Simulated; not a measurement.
**Wurtzite ZnS (high-temperature phase), band gap**

Reference value: 3.91 eV (measured, temperature not stated, no zero-point or thermal correction; as tabulated in Aras and Kılıç (2014), arXiv:1312.4272).

```tsv
level (code)	value (eV)	cell (Å³/atom)	difference (eV)
LDA	1.96 (direct)	19.60	-1.95
PBE	2.22 (direct)	19.60	-1.69
r²SCAN	2.78 (direct)	19.60	-1.13
Hartree–Fock	10.34 (direct)	19.60	+6.43
```

Of the ranked levels r²SCAN (-1.13 eV) comes nearest. Among them Hartree–Fock (+6.43 eV) misses by most. No level tried lands within 0.5 eV. Even the nearest is off by 1.13 eV.

Semilocal Kohn–Sham gaps run low as a rule, and all computed gaps are for a static lattice, while measured ones hold electron–phonon shifts unless said otherwise.  Hartree–Fock: the gap is read on the k mesh of the run alone. Values are at the measured cell. Cutoffs and k meshes differ between the levels. The program's density-functional and Hartree–Fock values are scalar-relativistic unless marked +SOC, with PAW data made under PBE.

Differences are worked out from the printed values.

The program is a code for electronic structure.
